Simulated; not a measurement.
With LDA (plane waves, PAW), MgSe in the rock salt structure (Fm-3m) relaxes to a = 5.392 Å. Se has 6 nearest neighbours from 2.70 Å (octahedral); Mg has 6 nearest neighbours from 2.70 Å (octahedral). Its formation energy from the elements is -1.29 eV/atom, with no fitted shifts.

It is gapped at this level: 1.72 eV (indirect). The valence maximum lies at Γ and the conduction minimum at X (3 equivalent valleys). The electron mass is 0.23, 0.23, 0.49 mₑ (principal values).

The bulk modulus is 69.1 GPa.

Measured, for comparison: a (Å) 5.460 [room temperature; as given in M J Lucero, T M Henderson, G E Scuseria, Journal of Physics Condensed Matter (2012), arXiv:1111.4515] against 5.392; ΔH_f (eV/atom) -1.52 [room temperature; 298 K; as given in Yubo Zhang, Daniil A. Kitchaev, Julia Yang et al., npj Computational Materials (2018), doi:10.1038/s41524-018-0065-z] against -1.29. The calculation is for a static lattice.

Symmetry was held in the LDA relaxation. The references are the lowest solids computed at this level, not always the standard phases. Spin–orbit coupling is left out wherever it is not named.

Potentials: the later of the program's two PAW sets.
